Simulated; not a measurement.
In r²SCAN+D4 in a plane-wave PAW code, Pd in the fcc (Cu type) structure (Fm-3m) relaxes to a = 3.896 Å. Pd has 12 nearest neighbours from 2.76 Å (cuboctahedral).

Electronic character: metallic (no gap).

The bulk modulus is 192 GPa. The relaxed-ion elastic constants in GPa are C11 = 226, C12 = 175, C44 = 76.9. The elastic constants imply a Debye temperature near 278 K.

Measured, for comparison: a (Å) 3.876 [static lattice; 0 K; as given in Daniel Mejia-Rodriguez, S. B. Trickey, Physical review. B. (2018), arXiv:1807.09216] against 3.896; B₀ (GPa) 195 [static lattice; 0 K; as given in Vázquez-Parga, Fernández-Martínez, Viñes, J. Chem. Theory Comput. (2023), doi:10.1021/acs.jctc.3c00612] against 192; C11 (GPa) 234 [0 K or low temperature; 0 K; as given in Cristiano Malica, Andrea Dal Corso, Journal of Physics Condensed Matter (2021), arXiv:2109.00459] against 226. The calculation is for a static lattice.

The cell was relaxed with r²SCAN+D4 under the symmetry of its start. No spin polarisation was allowed. The pairwise dispersion correction was not fitted to metals. As this level gives no gap, shear constants depend on the k-mesh and smearing (Fermi–Dirac, 0.1 eV here). On the denser mesh and wider smearing of the elastic run this cell carries a stress of 0.4 GPa. Spin–orbit coupling is left out wherever it is not named.

Potentials: the later of the program's two PAW sets.
